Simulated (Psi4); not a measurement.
**CAM-B3LYP/def2-SVPD run of CHCl2F (dichlorofluoromethane)**

What is the energy change on altering one bond length of CHCl2F (dichlorofluoromethane) at CAM-B3LYP/def2-SVPD? 

Program for the calculation: Psi4 1.11.

1 further run of the same task is left out (set aside as unsound or not needed).

**Experimental background.**

NIST CCCBDB quotes, for the gas: dipole moment 1.29 D.

How close the calculation comes is told below.

## (1) The system as given

CHCl2F: 5 atoms, total charge 0, spin state singlet. SMILES: `FC(Cl)Cl`. The shape is that of a PBE0-D4/def2-TZVP optimisation.

Bond lengths: F1–C2 1.340 Å, C2–Cl3 1.759 Å, C2–Cl4 1.759 Å, C2–H5 1.088 Å. Angles: F1–C2–Cl3 109.4°, F1–C2–Cl4 109.4°, Cl3–C2–Cl4 111.6°, F1–C2–H5 109.7°, Cl3–C2–H5 108.4°, Cl4–C2–H5 108.4°.

## (2) Energy and forces at CAM-B3LYP/def2-SVPD

File job.json:

```json
{
 "schema_name": "qcschema_input",
 "schema_version": 1,
 "molecule": {
  "schema_name": "qcschema_molecule",
  "schema_version": 2,
  "symbols": ["F", "C", "Cl", "Cl", "H"],
  "geometry": [-1.11607225, 0.25038871, 2.32511902, 0.01209425, 0.18783878, 0.05801459, 2.75881117, -1.67580913, 0.23980625, -2.11724915, -0.99248416, -2.20549936, 0.55671332, 2.09079298, -0.49605311],
  "molecular_charge": 0,
  "molecular_multiplicity": 1,
  "fix_symmetry": "c1"
 },
 "driver": "gradient",
 "model": {
  "method": "cam-b3lyp",
  "basis": "def2-SVPD"
 },
 "keywords": {
  "puream": true,
  "e_convergence": 1e-09,
  "d_convergence": 1e-08,
  "scf_type": "pk",
  "dft_radial_points": 99,
  "dft_spherical_points": 590,
  "scf_properties": ["WIBERG_LOWDIN_INDICES", "MAYER_INDICES", "MULLIKEN_CHARGES"]
 }
}
```

Command:

```console
$ psi4 --qcschema job.json -n 1 --memory 1600MB
```

stdout:

```text
[...]
  Running in c1 symmetry.
[...]
  Nuclear repulsion =  211.954260614538413
[...]
  Multiplicity = 1
[...]
  Nalpha       = 25
  Nbeta        = 25
[...]
    Number of basis functions: 105
[...]
   @RKS iter   1: -1058.50396191182358   -1.92430e-02   3.19097e-03 DIIS/ADIIS
[...]
   @RKS iter  11: -1058.54755916736394   -3.41061e-12   3.80696e-09 DIIS
[...]
  @RKS Final Energy: -1058.54755916736394
   => Energetics <=
    Nuclear Repulsion Energy =            211.9542606145384127
    One-Electron Energy =               -1882.3481038172064927
    Two-Electron Energy =                 667.0821047141294002
    DFT Exchange-Correlation Energy =     -55.2358206788253767
    Empirical Dispersion Energy =           0.0000000000000000
    VV10 Nonlocal Energy =                  0.0000000000000000
    Total Energy =                      -1058.5475591673639428
[...]
 Multipole Moments:
 ------------------------------------------------------------------------------------
     Multipole            Electronic (a.u.)      Nuclear  (a.u.)        Total (a.u.)
 ------------------------------------------------------------------------------------
 L = 1.  Multiply by 2.5417464519 to convert [e a0] to [Debye]
 Dipole X            :         -0.3703747            0.5410048            0.1706301
 Dipole Y            :         -0.9695980            1.4021284            0.4325304
 Dipole Z            :          0.4675168           -0.6868901           -0.2193734
 Magnitude           :                                                    0.5141224
[...]
  Mulliken Charges: (a.u.)
   Center  Symbol    Alpha    Beta     Spin     Total
       1     F     4.67139  4.67139  0.00000 -0.34279
       2     C     2.59766  2.59766  0.00000  0.80468
       3    CL     8.62632  8.62632  0.00000 -0.25265
       4    CL     8.62632  8.62632  0.00000 -0.25265
       5     H     0.47830  0.47830  0.00000  0.04340
   Total alpha = 25.00000, Total beta = 25.00000, Total charge =  0.00000
  Mayer Bond Indices:
[...]
  -Total Gradient:
     Atom            X                  Y                   Z
    ------   -----------------  -----------------  -----------------
       1        0.001039006510    -0.000150082945    -0.002112001337
       2        0.000440819031     0.000866539198    -0.000639870535
       3       -0.004324576454     0.002542314790    -0.001034380143
       4        0.003853173690     0.001391309452     0.003065599505
       5       -0.001016033636    -0.004656577581     0.000734017614
[...]
```

The result, in JSON:

```text
{
 "driver": "gradient",
 "model": {
  "method": "cam-b3lyp",
  "basis": "def2-SVPD"
 },
 "success": true,
 "return_result": [0.0010390065096588103, -0.00015008294458750148, -0.0021120013371275503, 0.0004408190310960132, 0.0008665391983426057, -0.0006398705349063283, -0.004324576453889034, 0.002542314789624592, -0.0010343801434673835, 0.0038531736902107233, 0.0013913094523292438, 0.0030655995047938617, -0.0010160336364209294, -0.004656577580914478, 0.000734017614041918],
 "properties": {
  "calcinfo_nbasis": 105,
  "calcinfo_nmo": 105,
  "calcinfo_nalpha": 25,
  "calcinfo_nbeta": 25,
  "calcinfo_natom": 5,
  "nuclear_repulsion_energy": 211.9542606145384,
  "return_energy": -1058.547559167364,
  "return_gradient": [0.0010390065096588103, -0.00015008294458750148, -0.0021120013371275503, 0.0004408190310960132, 0.0008665391983426057, -0.0006398705349063283, -0.004324576453889034, 0.002542314789624592, -0.0010343801434673835, 0.0038531736902107233, 0.0013913094523292438, 0.0030655995047938617, -0.0010160336364209294, -0.004656577580914478, 0.000734017614041918],
  "scf_one_electron_energy": -1882.3481038172065,
  "scf_two_electron_energy": 667.0821047141294,
  "scf_xc_energy": -55.23582067882538,
  "scf_dipole_moment": [0.17063013666313576, 0.4325304049773413, -0.21937335035707017],
  "scf_total_energy": -1058.547559167364,
  "scf_total_gradient": [0.0010390065096588103, -0.00015008294458750148, -0.0021120013371275503, 0.0004408190310960132, 0.0008665391983426057, -0.0006398705349063283, -0.004324576453889034, 0.002542314789624592, -0.0010343801434673835, 0.0038531736902107233, 0.0013913094523292438, 0.0030655995047938617, -0.0010160336364209294, -0.004656577580914478, 0.000734017614041918],
  "scf_iterations": 11
 }
}
```

It took 39 s on 1 thread of Intel Xeon Platinum 8259CL at 2.50GHz (Skylake/Cascade Lake), shared host; peak memory 0.75 GiB.

## (3) The distorted shape, same level

File job.dat:

```
memory 1600 mb

molecule {
  0 1
  F
  C 1 2.0107
  Cl 2 1.759121 1 109.44471
  Cl 2 1.759127 3 111.55786 1 -121.26938
  H 2 1.087692 3 108.35119 4 -119.19442
  symmetry c1
  no_reorient
  no_com
}

set {
  reference rks
  puream true
  e_convergence 1e-09
  d_convergence 1e-08
  scf_type pk
  dft_radial_points 99
  dft_spherical_points 590
}

gradient('cam-b3lyp/def2-SVPD')
```

Command:

```console
$ psi4 -n 1 job.dat job.out
```

job.out:

```text
[...]
  Running in c1 symmetry.
[...]
  Nuclear repulsion =  193.149100758174086
[...]
  Multiplicity = 1
[...]
  Nalpha       = 25
  Nbeta        = 25
[...]
    Number of basis functions: 105
[...]
   @RKS iter   1: -1058.31113466683905   -3.69006e-01   5.19831e-03 DIIS/ADIIS
[...]
   @RKS iter  13: -1058.44622955479667   -2.95586e-12   2.79802e-09 DIIS
[...]
    Orbital Energies [Eh]
    ---------------------
    Doubly Occupied:
       1A   -101.659832     2A   -101.659771     3A    -24.727728
       4A    -10.501451     5A     -9.609855     6A     -9.609806
       7A     -7.380804     8A     -7.380790     9A     -7.370483
      10A     -7.370466    11A     -7.369122    12A     -7.369101
      13A     -1.140872    14A     -1.043633    15A     -0.965818
      16A     -0.764131    17A     -0.603238    18A     -0.572214
      19A     -0.529350    20A     -0.444328    21A     -0.443540
      22A     -0.426642    23A     -0.424605    24A     -0.418150
      25A     -0.415495
[...]
  @RKS Final Energy: -1058.44622955479667
   => Energetics <=
    Nuclear Repulsion Energy =            193.1491007581740860
    One-Electron Energy =               -1844.7253934555844808
    Two-Electron Energy =                 648.2106932119866087
    DFT Exchange-Correlation Energy =     -55.0806300693730790
    Empirical Dispersion Energy =           0.0000000000000000
    VV10 Nonlocal Energy =                  0.0000000000000000
    Total Energy =                      -1058.4462295547966733
[...]
 Multipole Moments:
 ------------------------------------------------------------------------------------
     Multipole            Electronic (a.u.)      Nuclear  (a.u.)        Total (a.u.)
 ------------------------------------------------------------------------------------
 L = 1.  Multiply by 2.5417464519 to convert [e a0] to [Debye]
 Dipole X            :          1.1094095           -1.2574500           -0.1480404
 Dipole Y            :         -0.6081215            0.6892667            0.0811451
 Dipole Z            :          0.3229424            1.2239578            1.5469002
 Magnitude           :                                                    1.5560851
[...]
  -Total Gradient:
     Atom            X                  Y                   Z
    ------   -----------------  -----------------  -----------------
       1        0.000853949850    -0.000468210768    -0.086918863372
       2       -0.027726026429     0.015200070660     0.020567901614
       3        0.000926795833    -0.019388045588     0.022419560305
       4        0.016848560501     0.009647231220     0.022420388683
       5        0.009088585445    -0.004986583881     0.021529098326
[...]
```

Wall time 42 s (1 thread of Intel Xeon Platinum 8259CL at 2.50GHz (Skylake/Cascade Lake), shared host); peak memory 0.75 GiB.

## (4) Results

At CAM-B3LYP/def2-SVPD:

| quantity | value |
| --- | --- |
| first shape: total energy | -1058.54756 Eh |
| first shape: dipole moment | 1.31 D |
| first shape: HOMO energy | -10.67 eV |
| first shape: LUMO energy | 0.53 eV |
| first shape: HOMO–LUMO gap | 11.20 eV |
| first shape: largest force on an atom | 0.263 eV/Å |
| distorted shape: total energy | -1058.44623 Eh |
| distorted shape: dipole moment | 3.96 D |
| distorted shape: HOMO energy | -11.31 eV |
| distorted shape: LUMO energy | -2.86 eV |
| distorted shape: HOMO–LUMO gap | 8.45 eV |
| distorted shape: largest force on an atom | 4.470 eV/Å |
| energy change with the F1–C2 bond stretched from 1.340 to 2.011 Å | 2.757 eV |

**Reading.** With the F1–C2 bond stretched from 1.340 to 2.011 Å the energy rises by 2.76 eV (64 kcal/mol). The first shape isn't relaxed at this level, so the change isn't measured from a minimum. The largest force (first shape) is 0.26 eV/Å: the shape isn't a stationary point for this species at this level. Mulliken charges (first shape) run from -0.34 on F1 to +0.80 on C2; in a basis this large or diffuse they mean little. Experiment gives 1.29 D for the dipole moment (NIST CCCBDB), so the computed value is 0.02 D (1.3 %) too high.
